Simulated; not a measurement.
With r²SCAN in a plane-wave PAW code, Te in the trigonal Se type structure (P3_121) relaxes to a = 4.625 Å, c = 5.903 Å. Te has 2 nearest neighbours from 2.83 Å (bent).

It is gapped at this level: 0.55 eV (indirect). The valence maximum lies on the L–H line, 77 % of the way from L and the conduction minimum at H (2 equivalent valleys).

An equation-of-state fit gives a bulk modulus of 12.6 GPa. The relaxed-ion elastic constants in GPa are C11 = 19.9, C12 = 5.3, C13 = 16.4, C14 = 8.1, C33 = 59.3, C44 = 23.0. The elastic constants imply a Debye temperature near 136 K.

Measured, for comparison: gap (eV) 0.33 [compiled measured gap; temperature not stated; as given in Manish Kothakonda, Aaron D. Kaplan, Eric B. Isaacs et al., ACS Materials Au (2022), arXiv:2208.02841] against 0.55 (no spin–orbit coupling); V (Å³/atom) 33.30 [static lattice; 0 K; as given in K. Lejaeghere, V. Van Speybroeck, G. Van Oost et al., Critical reviews in solid state and materials sciences (2013), arXiv:1204.2733] against 36.45; B₀ (GPa) 19.0 [temperature not stated; as given in Seho Yi, Zhili Zhu, Xiaolin Cai et al., Inorganic Chemistry (2018), arXiv:1712.00894] against 12.6. The calculation is for a static lattice.

The r²SCAN relaxation kept the symmetry of its start. A crystal of weakly bound chains computed without a dispersion correction: the cell and the soft elastic constants depend strongly on that. Spin–orbit coupling is left out wherever it is not named.

Potentials: the later of the program's two PAW sets.
